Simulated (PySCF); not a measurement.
**Si₃H₈: NMR shifts and electronic excitations in gas and solvents, part 1 of 2**

Aim: compute the NMR shifts and electronic excitations of Si₃H₈ (`[SiH3][SiH2][SiH3]`), and see what a dielectric continuum does where one was used.

Programs: PySCF 2.14.0, with density-fitted response routines of our own. Each step states its level of theory. These are calculated values for one molecule, in the gas phase or a continuum, unless marked as measured. Atoms count from 0, in the outputs and in this text.

**Experimental background.**

From C. Corminboeuf, T. Heine, J. Weber, Chem. Phys. Lett. 357 (2002) 1: 29Si shift of Si0, Si2 against TMS (phase not stated) -98 ppm; 29Si shift of Si1 against TMS (phase not stated) -115.7 ppm.

How close the calculation comes is told below.

### 1 The molecule as given

11 atoms, charge 0, multiplicity 1; geometry from: GFN2-xTB. The atoms were then displaced at random by about 0.01 Å, so the start is not that level's minimum.

Bonds of the start (Å): Si0–Si1 2.32, Si1–Si2 2.33, Si0–H3 1.47, Si0–H4 1.49, Si0–H5 1.48, Si1–H6 1.48, Si1–H7 1.47, Si2–H8 1.45, Si2–H9 1.48, Si2–H10 1.46.

### 2 Geometry optimisation at PBE0-D3(BJ)/def2-SVP

What the job is given:

```
{"job": {"xc": "PBE0", "basis": "def2-SVP", "d3": "d3bj", "grid": 1, "shake": 0.01, "kind": "geom"}, "charge": 0, "multiplicity": 1}
Si     1.877590     0.695210    -0.040880
Si     0.170750    -0.874220    -0.104210
Si    -2.007010    -0.077980     0.105550
H      3.242800     0.178820    -0.190980
H      1.696960     1.703190    -1.125830
H      1.843410     1.475200     1.212140
H      0.438480    -1.883280     0.939770
H      0.302690    -1.643850    -1.352910
H     -2.321670     0.882470    -0.929360
H     -2.177560     0.634960     1.391010
H     -3.028310    -1.116360     0.080020
```

Run with:

```
$ OMP_NUM_THREADS=1 python probes_run.py task.json out
```

This one command runs all jobs of the session in turn.

Output:

```text
step   0  E = -872.62107352  max force = 0.015382
step   1  E = -872.62602700  max force = 0.001456
step   2  E = -872.62620951  max force = 0.000650
step   3  E = -872.62624254  max force = 0.000323
step   4  E = -872.62624606  max force = 0.000254
optimisation converged
```

Run time: 13 s. Hardware: 1 thread of Intel Xeon Platinum 8488C, shared host; peak memory 0.39 GiB.

The steps of the relaxation:

```tsv
step	energy from step 0 (eV)	largest force component (eV/Å)
0	0.0000	0.7910
1	-0.1348	0.0749
2	-0.1398	0.0334
3	-0.1407	0.0166
4	-0.1408	0.0131
```

Close pairs (by a distance rule), those that changed most:

```tsv
bond	before (Å)	after (Å)	change (Å)
Si2–H8	1.447	1.496	+0.049
Si2–H10	1.457	1.495	+0.038
Si0–H3	1.467	1.495	+0.028
Si1–H7	1.473	1.498	+0.025
Si0–Si1	2.320	2.344	+0.025
Si1–H6	1.476	1.498	+0.021
Si0–H5	1.476	1.496	+0.019
Si1–Si2	2.328	2.345	+0.017
```

The end geometry stands in the next job.

```tsv
at the end point	value
point group (found at 0.08 Å tolerance)	C2v
rotational constants (GHz, main isotopes)	9.007, 2.013, 1.747
dipole moment (D)	0.06
```

### 3 NMR shieldings: PBE0/pcSseg-1 in acetone

What the job is given:

```
{"job": {"kind": "nmr", "xc": "PBE0", "basis": "pcSseg-1", "solvent": "acetone", "pop": true}, "charge": 0, "multiplicity": 1}
Si     1.809852     0.748015    -0.046957
Si     0.202132    -0.956987    -0.109311
Si    -1.948869    -0.051840     0.123109
H      3.190804     0.192309    -0.187759
H      1.560827     1.713392    -1.161939
H      1.714500     1.483830     1.251717
H      0.457793    -1.931327     0.999174
H      0.303676    -1.689546    -1.411897
H     -2.208665     0.923352    -0.980551
H     -2.049133     0.667958     1.430392
H     -2.992227    -1.121824     0.079576
```

Method: GIAO PBE0/pcSseg-1 NMR shielding, non-relativistic, IEF-PCM acetone.

Output:

```text
coarse grid: 9832 points
cycle   1  E = -872.8438389283  dE = -3.645e-01  |g| = 1.212e-01  |ddm| = 2.760e+00
cycle   2  E = -872.8469837762  dE = -3.145e-03  |g| = 5.166e-02  |ddm| = 2.111e-01
cycle   3  E = -872.8473866288  dE = -4.029e-04  |g| = 1.095e-02  |ddm| = 6.323e-02
cycle   4  E = -872.8474226711  dE = -3.604e-05  |g| = 2.908e-03  |ddm| = 2.070e-02
cycle   5  E = -872.8474260911  dE = -3.420e-06  |g| = 4.177e-04  |ddm| = 5.422e-03
final grid: 78760 points
cycle   6  E = -872.8630330778  dE = -6.529e-06  |g| = 1.628e-03  |ddm| = 1.023e-02
cycle   7  E = -872.8630332046  dE = -1.267e-07  |g| = 7.810e-04  |ddm| = 1.930e-03
cycle   8  E = -872.8630332803  dE = -7.574e-08  |g| = 9.161e-05  |ddm| = 7.828e-04
cycle   9  E = -872.8630332831  dE = -2.834e-09  |g| = 1.114e-05  |ddm| = 1.549e-04
cycle  10  E = -872.8630332832  dE = -5.889e-11  |g| = 3.650e-06  |ddm| = 2.750e-05
converged SCF energy = -872.8630332832

GIAO shielding tensors (ppm)
atom      isotropic    diamagn.    paramagn.     s11        s22        s33       span
  0 Si     455.880     879.766    -423.886    450.292    452.263    465.083     14.791
  1 Si     468.313     880.983    -412.670    463.383    467.822    473.734     10.351
  2 Si     455.865     879.765    -423.900    450.244    452.298    465.054     14.810
  3 H       27.532      28.376      -0.843     24.173     25.150     33.274      9.102
  4 H       27.713      28.976      -1.262     24.478     25.877     32.785      8.307
  5 H       27.715      28.978      -1.263     24.474     25.884     32.787      8.312
  6 H       27.820      29.294      -1.474     24.468     25.480     33.511      9.043
  7 H       27.820      29.295      -1.475     24.469     25.482     33.510      9.041
  8 H       27.714      28.977      -1.264     24.471     25.883     32.787      8.316
  9 H       27.713      28.980      -1.266     24.478     25.879     32.783      8.305
 10 H       27.534      28.380      -0.845     24.175     25.152     33.276      9.101
```

Wall time 6.8 s (1 thread of Intel Xeon Platinum 8488C, shared host); peak memory 0.53 GiB.

The references, computed at this level on geometries of the same kind, shield at (ppm): 1H TMS 31.24, 29Si TMS 351.8. Their shielding less the atom's gives the shift. The references are single molecules in the same continuum. Atoms listed in one row are averaged.

```tsv
atoms	environment	σ (ppm)	δ (ppm)	measured
H3, H4, H5, H8, H9, H10	hydrogen on a silicon bonded to Si	27.65	3.59	–
H6, H7	hydrogen on a silicon bonded to 2 Si	27.82	3.42	–
Si0, Si2	silicon bonded to Si, 3 H	455.9	-104.1	-98.0
Si1	silicon bonded to 2 Si, 2 H	468.3	-116.5	-115.7
```

Measured values: C. Corminboeuf, T. Heine, J. Weber, Chem. Phys. Lett. 357 (2002) 1, against TMS.

Charges from the same density, by scheme (e):

```tsv
atoms	Mulliken	IAO	Hirshfeld	ESP fit
Si0, Si2	0.22	0.29	0.21	0.21
Si1	-0.02	0.14	0.15	0.14
```

Mayer bond orders: Si0–Si1 0.90, Si1–Si2 0.90.

### 4 Nuclear shieldings: PBE0/pcSseg-1 in chloroform

Same as in step 3 but for these lines:

```diff
@@ -1,2 +1,2 @@
-{"job": {"kind": "nmr", "xc": "PBE0", "basis": "pcSseg-1", "solvent": "acetone", "pop": true}, "charge": 0, "multiplicity": 1}
+{"job": {"kind": "nmr", "xc": "PBE0", "basis": "pcSseg-1", "solvent": "chloroform", "pop": false}, "charge": 0, "multiplicity": 1}
 Si     1.809852     0.748015    -0.046957
```

With the program's defaults for keys left out, this is: GIAO PBE0/pcSseg-1 NMR shielding, non-relativistic, IEF-PCM chloroform.

Output:

```text
coarse grid: 9832 points
cycle   1  E = -872.8437078752  dE = -3.645e-01  |g| = 1.217e-01  |ddm| = 2.761e+00
cycle   2  E = -872.8468228316  dE = -3.115e-03  |g| = 5.305e-02  |ddm| = 2.092e-01
cycle   3  E = -872.8472646379  dE = -4.418e-04  |g| = 1.158e-02  |ddm| = 6.647e-02
cycle   4  E = -872.8473061065  dE = -4.147e-05  |g| = 3.065e-03  |ddm| = 2.127e-02
cycle   5  E = -872.8473098833  dE = -3.777e-06  |g| = 4.297e-04  |ddm| = 5.563e-03
final grid: 78760 points
cycle   6  E = -872.8629165441  dE = -6.525e-06  |g| = 1.643e-03  |ddm| = 1.022e-02
cycle   7  E = -872.8629166705  dE = -1.265e-07  |g| = 8.013e-04  |ddm| = 1.940e-03
cycle   8  E = -872.8629167537  dE = -8.318e-08  |g| = 9.803e-05  |ddm| = 8.219e-04
cycle   9  E = -872.8629167571  dE = -3.331e-09  |g| = 1.174e-05  |ddm| = 1.624e-04
cycle  10  E = -872.8629167571  dE = -5.434e-11  |g| = 4.055e-06  |ddm| = 2.717e-05
converged SCF energy = -872.8629167571

GIAO shielding tensors (ppm)
atom      isotropic    diamagn.    paramagn.     s11        s22        s33       span
  0 Si     456.108     879.776    -423.668    450.575    452.565    465.186     14.610
  1 Si     468.680     881.012    -412.332    463.880    467.968    474.192     10.312
  2 Si     456.096     879.775    -423.679    450.528    452.605    465.156     14.628
  3 H       27.524      28.365      -0.841     24.158     25.140     33.275      9.116
  4 H       27.710      28.966      -1.256     24.471     25.869     32.789      8.318
  5 H       27.711      28.968      -1.257     24.467     25.876     32.790      8.324
  6 H       27.818      29.298      -1.479     24.462     25.476     33.518      9.056
  7 H       27.818      29.298      -1.480     24.462     25.477     33.516      9.054
  8 H       27.711      28.968      -1.258     24.464     25.876     32.791      8.327
  9 H       27.709      28.970      -1.260     24.470     25.871     32.787      8.317
 10 H       27.526      28.368      -0.843     24.160     25.141     33.276      9.116
```

It took 5.8 s on 1 thread of Intel Xeon Platinum 8488C, shared host; peak memory 0.55 GiB.

In short: δ Si0 -104.2, Si1 -116.8, H3 3.60, H6 3.43 ppm (means over like atoms).

### 5 Nuclear shieldings: PBE0/pcSseg-1 in dichloromethane

Same as in step 4 but for these lines:

```diff
@@ -1,2 +1,2 @@
-{"job": {"kind": "nmr", "xc": "PBE0", "basis": "pcSseg-1", "solvent": "chloroform", "pop": false}, "charge": 0, "multiplicity": 1}
+{"job": {"kind": "nmr", "xc": "PBE0", "basis": "pcSseg-1", "solvent": "dichloromethane", "pop": false}, "charge": 0, "multiplicity": 1}
 Si     1.809852     0.748015    -0.046957
```

Level: GIAO PBE0/pcSseg-1 NMR shielding, non-relativistic, IEF-PCM dichloromethane.

Output:

```text
coarse grid: 9832 points
cycle   1  E = -872.8437853730  dE = -3.645e-01  |g| = 1.214e-01  |ddm| = 2.760e+00
cycle   2  E = -872.8469179215  dE = -3.133e-03  |g| = 5.222e-02  |ddm| = 2.103e-01
cycle   3  E = -872.8473363631  dE = -4.184e-04  |g| = 1.120e-02  |ddm| = 6.453e-02
cycle   4  E = -872.8473745223  dE = -3.816e-05  |g| = 2.973e-03  |ddm| = 2.090e-02
cycle   5  E = -872.8473780866  dE = -3.564e-06  |g| = 4.225e-04  |ddm| = 5.479e-03
final grid: 78760 points
cycle   6  E = -872.8629849374  dE = -6.527e-06  |g| = 1.634e-03  |ddm| = 1.023e-02
cycle   7  E = -872.8629850641  dE = -1.267e-07  |g| = 7.893e-04  |ddm| = 1.933e-03
cycle   8  E = -872.8629851429  dE = -7.876e-08  |g| = 9.417e-05  |ddm| = 7.986e-04
cycle   9  E = -872.8629851459  dE = -3.028e-09  |g| = 1.136e-05  |ddm| = 1.577e-04
cycle  10  E = -872.8629851459  dE = -5.593e-11  |g| = 3.821e-06  |ddm| = 2.727e-05
converged SCF energy = -872.8629851459

GIAO shielding tensors (ppm)
atom      isotropic    diamagn.    paramagn.     s11        s22        s33       span
  0 Si     455.976     879.770    -423.794    450.412    452.389    465.127     14.716
  1 Si     468.467     880.995    -412.528    463.590    467.883    473.927     10.337
  2 Si     455.963     879.769    -423.806    450.363    452.427    465.098     14.734
  3 H       27.529      28.371      -0.842     24.166     25.146     33.274      9.108
  4 H       27.712      28.972      -1.260     24.475     25.874     32.787      8.312
  5 H       27.713      28.974      -1.261     24.471     25.881     32.788      8.317
  6 H       27.819      29.295      -1.476     24.465     25.478     33.514      9.049
  7 H       27.819      29.296      -1.477     24.466     25.480     33.512      9.047
  8 H       27.713      28.974      -1.261     24.469     25.880     32.789      8.320
  9 H       27.712      28.976      -1.264     24.475     25.876     32.785      8.310
 10 H       27.530      28.375      -0.844     24.168     25.147     33.276      9.107
```

It took 5.8 s on 1 thread of Intel Xeon Platinum 8488C, shared host; peak memory 0.55 GiB.

In short: δ Si0 -104.2, Si1 -116.7, H3 3.59, H6 3.42 ppm (means over like atoms).

### 6 NMR shieldings: WP04/pcSseg-1 in chloroform

Same as in step 5 but for these lines:

```diff
@@ -1,2 +1,2 @@
-{"job": {"kind": "nmr", "xc": "PBE0", "basis": "pcSseg-1", "solvent": "dichloromethane", "pop": false}, "charge": 0, "multiplicity": 1}
+{"job": {"kind": "nmr", "xc": "WP04", "basis": "pcSseg-1", "solvent": "chloroform", "pop": false}, "charge": 0, "multiplicity": 1}
 Si     1.809852     0.748015    -0.046957
```

With the program's defaults for keys left out, this is: GIAO WP04/pcSseg-1 NMR shielding, non-relativistic, IEF-PCM chloroform.

Output:

```text
coarse grid: 9832 points
cycle   1  E = -883.3166997950  dE = -4.049e-01  |g| = 2.286e-01  |ddm| = 2.847e+00
cycle   2  E = -883.3245383004  dE = -7.839e-03  |g| = 9.153e-02  |ddm| = 3.918e-01
cycle   3  E = -883.3253567705  dE = -8.185e-04  |g| = 8.352e-03  |ddm| = 8.479e-02
cycle   4  E = -883.3253692167  dE = -1.245e-05  |g| = 2.761e-03  |ddm| = 1.448e-02
cycle   5  E = -883.3253712239  dE = -2.007e-06  |g| = 5.622e-04  |ddm| = 4.235e-03
final grid: 78760 points
cycle   6  E = -883.3412315057  dE = -3.752e-06  |g| = 2.265e-03  |ddm| = 1.026e-02
cycle   7  E = -883.3412317387  dE = -2.330e-07  |g| = 1.718e-03  |ddm| = 4.618e-03
cycle   8  E = -883.3412324319  dE = -6.932e-07  |g| = 1.141e-04  |ddm| = 2.254e-03
cycle   9  E = -883.3412324374  dE = -5.497e-09  |g| = 2.178e-05  |ddm| = 2.030e-04
cycle  10  E = -883.3412324375  dE = -1.201e-10  |g| = 6.691e-06  |ddm| = 3.747e-05
converged SCF energy = -883.3412324375

GIAO shielding tensors (ppm)
atom      isotropic    diamagn.    paramagn.     s11        s22        s33       span
  0 Si     424.082     881.971    -457.889    416.086    418.673    437.488     21.402
  1 Si     429.658     883.641    -453.982    424.892    429.720    434.363      9.471
  2 Si     424.068     881.971    -457.904    416.038    418.705    437.460     21.422
  3 H       28.376      29.173      -0.797     25.390     26.171     33.566      8.176
  4 H       28.544      30.325      -1.781     25.635     26.843     33.153      7.517
  5 H       28.545      30.329      -1.785     25.630     26.849     33.154      7.523
  6 H       28.661      30.406      -1.745     25.723     26.509     33.751      8.028
  7 H       28.661      30.406      -1.745     25.723     26.511     33.749      8.026
  8 H       28.544      30.329      -1.785     25.628     26.849     33.154      7.526
  9 H       28.543      30.330      -1.787     25.635     26.845     33.151      7.516
 10 H       28.377      29.178      -0.801     25.391     26.172     33.567      8.176
```

Run time: 5.8 s. Hardware: 1 thread of Intel Xeon Platinum 8488C, shared host; peak memory 0.55 GiB.

In short: δ Si0 -85.4, Si1 -91.0, H3 3.06, H6 2.89 ppm (means over like atoms).

(Continued in part 2 of 2.)
